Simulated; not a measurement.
Property card for C

C:
```xyz
2
Lattice="0.0000 1.7858 1.7858 1.7858 0.0000 1.7858 1.7858 1.7858 0.0000" Properties=species:S:1:pos:R:3 pbc="T T T"
C      1.7858     1.7858     1.7858
C      2.6787     2.6787     2.6787
```

Space group Fd-3m (No. 227), diamond; conventional cell a = 3.572 Å, b = 3.572 Å, c = 3.572 Å, α = 90.00°, β = 90.00°, γ = 90.00°.

Method: the unnamed program at the PBE level (PAW). The cell and atoms are relaxed at this level. Other levels are named where they apply.

**Cell and energy**

- Volume per atom: 5.70 Å³
- Density: 3.50 g/cm³

**Electronic structure**

- Band gap: 4.13 eV (indirect)
- Valence-band maximum: at Γ
- Conduction-band minimum: on the Γ–X line, 72 % of the way from Γ (6 equivalent valleys)
- Smallest direct gap on the standard path: 5.58 eV
- Electron effective mass: 0.29, 0.29, 1.6 mₑ (principal values)
- Hole effective mass, band 1 of 3 at the edge: 0.51 along [100], 2.1 along [110], 0.69 along [111] (mₑ)
- Hole effective mass, band 2 of 3 at the edge: 0.30 along [100], 0.30 along [110], 0.69 along [111] (mₑ)
- Hole effective mass, band 3 of 3 at the edge: 0.30 along [100], 0.21 along [110], 0.17 along [111] (mₑ)

**Mechanics**

- Bulk modulus (Birch–Murnaghan fit) = 432 GPa
- Pressure derivative B′ = 3.7

Measured values beside these (the calculation is for a static lattice, so differences also hold thermal and zero-point effects unless the basis says static lattice):

```tsv
quantity	measured	PBE	basis and source
gap (eV)	5.48	4.13	0 K or low temperature; as given in arXiv:1206.3780
a (Å)	3.553	3.572	static lattice; 0 K; static lattice: zero-point anharmonic expansion removed; as given in Daniel Mejia-Rodriguez, S. B. Trickey, Physical review. B. (2018), arXiv:1807.09216
B₀ (GPa)	455	432	static lattice; 0 K; 0 K value with the zero-point phonon effect removed; as given in Daniel Mejia-Rodriguez, S. B. Trickey, Physical review. B. (2018), arXiv:1807.09216
```

Symmetry was held in the PBE relaxation.

Potentials: the earlier of the program's two PAW sets.
